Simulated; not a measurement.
# SiCN (doublet): correlated methods under varied settings

Aim: run SiCN (doublet) at one geometry under a spread of methods and options, and see what each costs and gives.

Computed with an electronic-structure code, Gaussian basis. Level: the settings change from run to run.

23 further runs of the same task are left out: 8 for a known fault of the program, 4 that didn't finish, 11 set aside as unsound or not needed. Runs told in other sessions of the task aren't counted.

### Step 1. What is computed

The geometry is a PBE0/def2-TZVP stationary point (not a proven minimum) of the parent state, kept for this charge and spin.

3 atoms, charge 0, spin multiplicity 2.

Atoms are counted from 1 here; the program's logs count them from 0.

Bond lengths: C1–N2 1.181 Å, N2–Si3 1.708 Å. Angles: C1–N2–Si3 180.0°.

### Step 2. HF (ROHF)/cc-pVDZ

in.yaml

```yaml
crystal:
  periodic: [false, false, false]
  atoms:
    - {symbol: C, position_ang: [0.000000, 0.000000, -1.356800]}
    - {symbol: N, position_ang: [0.000000, 0.000000, -0.175700]}
    - {symbol: Si, position_ang: [0.000000, 0.000000, 1.532500]}
basis:
  gaussian: {orbitals: cc-pVDZ}
magnetization: {spin_polarized: false, initial_magnetization: 1}
hamiltonian: {xc: hf}
scf: {lower_state_search: light}
output: {orbitals: {seedname: orbitals}}
```

Command:

```bash
$ dft run in.yaml --threads 1 --pin off --events-out ev --progress --plain --max-ram 2393MiB
```

Log:

```text
Functional definition: HF
  name "HF"
  cite "Fock, Z. Phys. 61, 126 (1930) doi:10.1007/BF01340294"
  parent pbe
  exchange = exact_x
  correlation = 0
456 factors; integrals over basis functions are off by at most 9.7e-4 eV
mean field evaluation 1: about -10370.5674 eV, gradient 2.3e1 eV
mean field evaluation 2: about -10370.5715 eV, gradient 2.3e1 eV
mean field evaluation 4: about -10372.5438 eV, gradient 2.7e0 eV
mean field evaluation 8: about -10372.6109 eV, gradient 6.2e-2 eV
mean field evaluation 16: about -10372.5444 eV, gradient 2.7e0 eV
mean field -10372.61095440 eV, -381.1864217661 hartree, gradient 1.3e-5 eV, S^2 0.750000; 0 other end points of the search recorded, 0 dependent functions left out
reference -10372.61095440 eV, -381.1864217661 hartree; 14, 13 occupied and 32, 33 virtual orbitals, 456 factors
Total energy: -10372.61095440 eV, -381.1864217661 hartree
```

Wall time 0.24 s (1 thread of Arm Neoverse V2, shared host).

### Step 3. HF (ROHF)/cc-pVDZ

in.yaml, as its differences from that of step 2:

```diff
@@ -7,6 +7,6 @@
 basis:
-  gaussian: {orbitals: cc-pVDZ}
+  gaussian: {orbitals: cc-pVDZ, point_charges: [{charge: -1.00, position_ang: [3.234, -0.235, -0.290]}]}
 magnetization: {spin_polarized: false, initial_magnetization: 1}
 hamiltonian: {xc: hf}
-scf: {lower_state_search: light}
+accuracy: high
 output: {orbitals: {seedname: orbitals}}
```

Same command.

Log:

```text
Functional definition: HF
  name "HF"
  cite "Fock, Z. Phys. 61, 126 (1930) doi:10.1007/BF01340294"
  parent pbe
  exchange = exact_x
  correlation = 0
918 factors; integrals over basis functions are off by at most 3.1e-9 eV
mean field evaluation 1: about -10371.2139 eV, gradient 2.1e1 eV
mean field evaluation 2: about -10371.2208 eV, gradient 2.1e1 eV
mean field evaluation 4: about -10372.9419 eV, gradient 2.7e0 eV
mean field evaluation 8: about -10372.9936 eV, gradient 4.5e-4 eV
mean field evaluation 16: about -10301.9469 eV, gradient 6.2e1 eV
mean field evaluation 32: about -10372.9916 eV, gradient 2.9e-1 eV
mean field evaluation 64: about -10372.7361 eV, gradient 5.1e-1 eV
mean field -10372.99359547 eV, -381.2004835661 hartree, gradient 6.2e-8 eV, S^2 0.750000; 2 other end points of the search recorded, 0 dependent functions left out
reference -10372.99359547 eV, -381.2004835661 hartree; 14, 13 occupied and 32, 33 virtual orbitals, 918 factors
Total energy: -10372.99359547 eV, -381.2004835661 hartree
```

It took 0.72 s on 1 thread of Arm Neoverse V2, shared host.

### Step 4. MP2 on UHF/cc-pVDZ

in.yaml

```yaml
crystal:
  periodic: [false, false, false]
  atoms:
    - {symbol: C, position_ang: [0.000000, 0.000000, -1.356800]}
    - {symbol: N, position_ang: [0.000000, 0.000000, -0.175700]}
    - {symbol: Si, position_ang: [0.000000, 0.000000, 1.532500]}
basis:
  gaussian: {orbitals: cc-pVDZ}
magnetization: {spin_polarized: true, initial_magnetization: 1}
correlation: {method: mp2, electrons: all}
accuracy: high
```

Same command.

Log:

```text
Functional definition: HF
  name "HF"
  cite "Fock, Z. Phys. 61, 126 (1930) doi:10.1007/BF01340294"
  parent pbe
  exchange = exact_x
  correlation = 0
918 factors; integrals over basis functions are off by at most 3.1e-9 eV
mean field evaluation 1: about -10370.3895 eV, gradient 1.7e1 eV
mean field evaluation 2: about -10370.3967 eV, gradient 1.7e1 eV
mean field evaluation 4: about -10372.6249 eV, gradient 2.8e0 eV
mean field evaluation 8: about -10372.7627 eV, gradient 1.7e-1 eV
mean field evaluation 16: about -10372.7671 eV, gradient 5.0e-1 eV
mean field evaluation 32: about -10372.4918 eV, gradient 1.9e0 eV
mean field -10372.76363155 eV, -381.1920325477 hartree, gradient 8.0e-8 eV, S^2 0.788845; 4 other end points of the search recorded, 0 dependent functions left out
reference -10372.76363155 eV, -381.1920325477 hartree; 14, 13 occupied and 32, 33 virtual orbitals, 918 factors
second order -8.82596569 eV of doubles, -0.00000000 eV of singles
Total energy: -10381.58959724 eV, -381.5163808043 hartree
```

Wall time 0.84 s (1 thread of Arm Neoverse V2, shared host).

From the report: ⟨S²⟩ of the determinant 0.789 (pure doublet: 0.75).

### Step 5. BCCD on ROHF/cc-pVDZ

in.yaml

```yaml
crystal:
  periodic: [false, false, false]
  atoms:
    - {symbol: C, position_ang: [0.000000, 0.000000, -1.356800]}
    - {symbol: N, position_ang: [0.000000, 0.000000, -0.175700]}
    - {symbol: Si, position_ang: [0.000000, 0.000000, 1.532500]}
basis:
  gaussian: {orbitals: cc-pVDZ, fitting: {mean_field: def2-universal-jkfit}}
magnetization: {spin_polarized: false, initial_magnetization: 1}
hamiltonian: {pseudopotentials: {relativity: scalar}}
correlation: {method: bccd, electrons: valence}
accuracy: high
scf: {lower_state_search: full}
```

The command is unchanged.

Log:

```text
Functional definition: HF
  name "HF"
  cite "Fock, Z. Phys. 61, 126 (1930) doi:10.1007/BF01340294"
  parent pbe
  exchange = exact_x
  correlation = 0
280 factors; integrals over basis functions are off by at most 2.9e-2 eV
mean field evaluation 1: about -10386.4752 eV, gradient 2.3e1 eV
mean field evaluation 2: about -10387.8747 eV, gradient 1.4e1 eV
mean field evaluation 4: about -10388.5150 eV, gradient 1.0e0 eV
mean field evaluation 8: about -10388.5203 eV, gradient 1.4e-8 eV
mean field evaluation 16: about -10388.5195 eV, gradient 2.9e-1 eV
mean field evaluation 32: about -10340.0085 eV, gradient 7.3e1 eV
mean field evaluation 64: about -10369.1615 eV, gradient 6.4e1 eV
mean field evaluation 96: about -10388.5202 eV, gradient 6.1e-2 eV
mean field -10388.52029048 eV, -381.7710790833 hartree, gradient 1.4e-8 eV, S^2 0.750000; 7 other end points of the search recorded, 0 dependent functions left out
7 core orbitals not correlated: weight in the atoms' cores, before any rotation towards them, 1.000 or more for the frozen orbitals, at most 0.000 for the correlated occupied ones
reference -10388.52029048 eV, -381.7710790833 hartree; 7, 6 occupied and 32, 33 virtual orbitals, 280 factors
second order -8.66064347 eV of doubles, -0.06792078 eV of singles
cycle   1  -8.94442165 eV  change   -2.1e-1 eV  update   1.0e-1
cycle   2  -9.28892717 eV  change   -3.4e-1 eV  update   3.8e-2
cycle   3  -9.39293682 eV  change   -1.0e-1 eV  update   2.2e-2
cycle   4  -9.39348821 eV  change   -5.5e-4 eV  update   7.8e-3
cycle   5  -9.39282025 eV  change    6.7e-4 eV  update   4.0e-3
cycle   6  -9.39280074 eV  change    2.0e-5 eV  update   1.8e-3
cycle   7  -9.39206642 eV  change    7.3e-4 eV  update   7.5e-4
cycle   8  -9.39189812 eV  change    1.7e-4 eV  update   2.9e-4
cycle   9  -9.39195359 eV  change   -5.5e-5 eV  update   9.4e-5
cycle  10  -9.39192992 eV  change    2.4e-5 eV  update   3.8e-5
cycle  11  -9.39195410 eV  change   -2.4e-5 eV  update   1.8e-5
cycle  12  -9.39195049 eV  change    3.6e-6 eV  update   7.4e-6
cycle  13  -9.39195398 eV  change   -3.5e-6 eV  update   3.6e-6
cycle  14  -9.39195624 eV  change   -2.3e-6 eV  update   1.5e-6
cycle  15  -9.39195523 eV  change    1.0e-6 eV  update   6.1e-7
cycle  16  -9.39195532 eV  change   -9.8e-8 eV  update   2.3e-7
cycle  17  -9.39195515 eV  change    1.7e-7 eV  update   1.1e-7
cycle  18  -9.39195507 eV  change    7.9e-8 eV  update   5.0e-8
cycle  19  -9.39195505 eV  change    1.6e-8 eV  update   3.5e-8
cycle  20  -9.39195507 eV  change   -2.0e-8 eV  update   5.7e-8
cycle  21  -9.39195509 eV  change   -1.5e-8 eV  update   2.1e-8
cycle  22  -9.39195509 eV  change  -9.9e-10 eV  update   7.9e-9
cycle  23  -9.39195509 eV  change   -1.7e-9 eV  update   3.3e-9
cycle  24  -9.39195509 eV  change  -4.3e-10 eV  update   1.4e-9
cycle  25  -9.39195509 eV  change  -6.2e-10 eV  update  5.5e-10
Total energy: -10397.91224558 eV, -382.1162270669 hartree
Relativity: scalar
```

Run time: 1.6 s. Hardware: 1 thread of Arm Neoverse V2, shared host.

From the report: correlation -9.3920 eV; largest double amplitude 0.07.

### Step 6. HF (ROHF)/6-31G

in.yaml

```yaml
crystal:
  periodic: [false, false, false]
  atoms:
    - {symbol: C, position_ang: [0.000000, 0.000000, -1.356800]}
    - {symbol: N, position_ang: [0.000000, 0.000000, -0.175700]}
    - {symbol: Si, position_ang: [0.000000, 0.000000, 1.532500]}
basis:
  gaussian: {orbitals: 6-31G}
magnetization: {spin_polarized: false, initial_magnetization: 1}
hamiltonian: {xc: hf}
output: {orbitals: {seedname: orbitals}}
```

Launched as before.

Log:

```text
Functional definition: HF
  name "HF"
  cite "Fock, Z. Phys. 61, 126 (1930) doi:10.1007/BF01340294"
  parent pbe
  exchange = exact_x
  correlation = 0
399 factors; integrals over basis functions are off by at most 1.8e-4 eV
mean field evaluation 1: about -10368.5578 eV, gradient 2.1e1 eV
mean field evaluation 2: about -10368.7675 eV, gradient 2.1e1 eV
mean field evaluation 4: about -10370.3832 eV, gradient 2.9e0 eV
mean field evaluation 8: about -10370.4442 eV, gradient 4.3e-2 eV
mean field evaluation 16: about -10368.7678 eV, gradient 2.1e1 eV
mean field -10370.44419722 eV, -381.1067949084 hartree, gradient 6.0e-5 eV, S^2 0.750000; 0 other end points of the search recorded, 0 dependent functions left out
reference -10370.44419722 eV, -381.1067949084 hartree; 14, 13 occupied and 17, 18 virtual orbitals, 399 factors
Total energy: -10370.44419722 eV, -381.1067949084 hartree
```

Wall time 0.18 s (1 thread of Arm Neoverse V2, shared host).

### Step 7. BCCD(T) on ROHF/cc-pVDZ

in.yaml, as its differences from that of step 6:

```diff
@@ -7,5 +7,4 @@
 basis:
-  gaussian: {orbitals: 6-31G}
+  gaussian: {orbitals: cc-pVDZ}
 magnetization: {spin_polarized: false, initial_magnetization: 1}
-hamiltonian: {xc: hf}
-output: {orbitals: {seedname: orbitals}}
+correlation: {method: bccd_t, electrons: valence, diis_vectors: 1}
```

Same command.

Log:

```text
Functional definition: HF
  name "HF"
  cite "Fock, Z. Phys. 61, 126 (1930) doi:10.1007/BF01340294"
  parent pbe
  exchange = exact_x
  correlation = 0
456 factors; integrals over basis functions are off by at most 9.7e-4 eV
mean field evaluation 1: about -10370.5674 eV, gradient 2.3e1 eV
mean field evaluation 2: about -10370.5715 eV, gradient 2.3e1 eV
mean field evaluation 4: about -10372.5438 eV, gradient 2.7e0 eV
mean field evaluation 8: about -10372.6109 eV, gradient 6.2e-2 eV
mean field evaluation 16: about -10372.6010 eV, gradient 1.0e0 eV
mean field evaluation 32: about -10372.5974 eV, gradient 1.1e0 eV
mean field -10372.61095440 eV, -381.1864217661 hartree, gradient 1.8e-6 eV, S^2 0.750000; 2 other end points of the search recorded, 0 dependent functions left out
mean field evaluation 64: about -10372.7636 eV, gradient 1.9e-4 eV
7 core orbitals not correlated: weight in the atoms' cores, before any rotation towards them, 1.000 or more for the frozen orbitals, at most 0.000 for the correlated occupied ones
reference -10372.61095440 eV, -381.1864217661 hartree; 7, 6 occupied and 32, 33 virtual orbitals, 456 factors
second order -8.65574903 eV of doubles, -0.06799727 eV of singles
cycle   1  -8.94075960 eV  change   -2.1e-1 eV  update   1.0e-1
cycle   2  -9.28511814 eV  change   -3.4e-1 eV  update   3.8e-2
cycle   3  -9.32372480 eV  change   -3.9e-2 eV  update   2.2e-2
cycle   4  -9.36412033 eV  change   -4.0e-2 eV  update   1.1e-2
cycle   5  -9.37730186 eV  change   -1.3e-2 eV  update   6.9e-3
cycle   6  -9.38390969 eV  change   -6.6e-3 eV  update   4.2e-3
cycle   7  -9.38508998 eV  change   -1.2e-3 eV  update   3.0e-3
cycle   8  -9.38722143 eV  change   -2.1e-3 eV  update   2.0e-3
cycle   9  -9.38752705 eV  change   -3.1e-4 eV  update   1.5e-3
cycle  10  -9.38813518 eV  change   -6.1e-4 eV  update   9.6e-4
cycle  11  -9.38798513 eV  change    1.5e-4 eV  update   7.0e-4
cycle  12  -9.38817062 eV  change   -1.9e-4 eV  update   5.1e-4
cycle  13  -9.38807833 eV  change    9.2e-5 eV  update   3.7e-4
cycle  14  -9.38819646 eV  change   -1.2e-4 eV  update   2.5e-4
cycle  15  -9.38813549 eV  change    6.1e-5 eV  update   1.8e-4
cycle  16  -9.38816863 eV  change   -3.3e-5 eV  update   1.3e-4
cycle  17  -9.38813865 eV  change    3.0e-5 eV  update   9.6e-5
cycle  18  -9.38816641 eV  change   -2.8e-5 eV  update   6.5e-5
cycle  19  -9.38814862 eV  change    1.8e-5 eV  update   4.6e-5
cycle  20  -9.38815694 eV  change   -8.3e-6 eV  update   3.3e-5
cycle  21  -9.38814918 eV  change    7.8e-6 eV  update   2.5e-5
cycle  22  -9.38815615 eV  change   -7.0e-6 eV  update   1.7e-5
cycle  23  -9.38815113 eV  change    5.0e-6 eV  update   1.2e-5
perturbative correction -0.43158251 eV, -0.0158603648 hartree
Total energy: -10382.43068805 eV, -381.5472903215 hartree
```

It took 1.5 s on 1 thread of Arm Neoverse V2, shared host.

From the report: correlation -9.8197 eV; largest double amplitude 0.07.

### Step 8. All runs side by side

Where basis and cores are those of an earlier UCCSDT(Q)/cc-pVDZ run (-10382.4862 eV), and the records show the same count of frozen orbitals and kind of state, the miss against it is given; a blank cell means that this couldn't be shown.

| level | correlated | functions | energy (eV) | from UCCSDT(Q) (meV) | time |
| --- | --- | --- | --- | --- | --- |
| HF (ROHF)/cc-pVDZ |  | 46 | -10372.6110 | 9875.3 | 0.24 s |
| HF (ROHF)/cc-pVDZ (beside a point charge) |  | 46 | -10372.9936 |  | 0.72 s |
| MP2 on UHF/cc-pVDZ | all | 46 | -10381.5896 |  | 0.84 s |
| BCCD on ROHF/cc-pVDZ (relativity set) | valence | 46 | -10397.9122 |  | 1.6 s |
| HF (ROHF)/6-31G |  | 31 | -10370.4442 |  | 0.18 s |
| BCCD(T) on ROHF/cc-pVDZ | valence | 46 | -10382.4307 | 55.5 | 1.5 s |

### Step 9. Outcome

```
quantity                                         value
    runs                                             6
quickest                       HF (ROHF)/6-31G, 0.18 s
 slowest  BCCD on ROHF/cc-pVDZ (relativity set), 1.6 s
```

Total energies in different bases, with other cores or another treatment of relativity can't be set against each other. BCCD on ROHF/cc-pVDZ (relativity set) took 9 times as long as HF (ROHF)/6-31G; the jobs differ in more than the method. Hartree-Fock, CASSCF and CASCI lack dynamic correlation by design.
